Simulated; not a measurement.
Data:

CaB₆:
```
CaB6
1.0
    4.14788     0.00000     0.00000
    0.00000     4.14788     0.00000
    0.00000     0.00000     4.14788
Ca B
1 6
Direct
  0.00000   0.00000   0.00000
  0.20183   0.50000   0.50000
  0.79817   0.50000   0.50000
  0.50000   0.20183   0.50000
  0.50000   0.79817   0.50000
  0.50000   0.50000   0.20183
  0.50000   0.50000   0.79817
```

This is the PBE-relaxed structure.

**Question.** All from DFT-PBE with PAW potentials, unless another level is named. Give the electronic character.

**Answer.** no gap, with almost no states at the Fermi level (zero-gap or semimetallic).

**Question.** And the formation energy from the elements (no fitted shifts)?

**Answer.** -0.41 eV/atom.

Space group Pm-3m. The PBE relaxation kept the symmetry of its start. The measured gap is 1.00 eV (temperature not stated; as given in Zhigang Wu, D. J. Singh, R. E. Cohen, Physical Review B (2004), arXiv:cond-mat/0401246), which this level misses. The references are the lowest solids computed at this level, not always the standard phases.

Potentials: the later of the program's two PAW sets.
